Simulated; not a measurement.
RuS$_{2}$: computed property card

RuS2:
Space group Pa-3 (No. 205); a = b = c = 5.649 Å, α = β = γ = 90.00°

```tsv
atom	site	symmetry	x	y	z
Ru	4a	.-3.	0.0000	0.0000	0.0000
S	8c	.3.	0.3867	0.3867	0.3867
```

Space group Pa-3 (No. 205); conventional cell a = 5.6493 Å, b = 5.6493 Å, c = 5.6493 Å, α = 90.00°, β = 90.00°, γ = 90.00°.

Method: DFT-PBE with PAW potentials. Structure relaxed to zero pressure with the same functional. Other levels are named where they apply.

### Cell and energy

- Volume per atom: 15.02 Å³
- Density: 6.09 g/cm³
- Formation energy from the elements (no fitted shifts): -55 kJ/mol-atom

### Electronic structure

- Band gap: 0.57 eV (indirect)
- Valence-band maximum: on the Γ–X line, 89 % of the way from Γ
- Conduction-band minimum: at Γ
- Smallest direct gap on the standard path: 0.81 eV

Measured values beside these (the calculation is for a static lattice, so differences also hold thermal and zero-point effects unless the basis says static lattice):

| quantity | measured | PBE | basis and source |
|---|---|---|---|
| ΔH_f (eV/atom) | -0.71 | -0.57 | room temperature; 298 K; as given in Amanda Wang, Ryan Kingsbury, Matthew McDermott et al., Scientific Reports (2021), doi:10.1038/s41598-021-94550-5 |

The cell was relaxed with PBE under the symmetry of its start. No spin polarisation was allowed. The references are the lowest solids computed at this level, not always the standard phases. Spin–orbit coupling is left out wherever it is not named.

Potentials: the earlier of the program's two PAW sets.
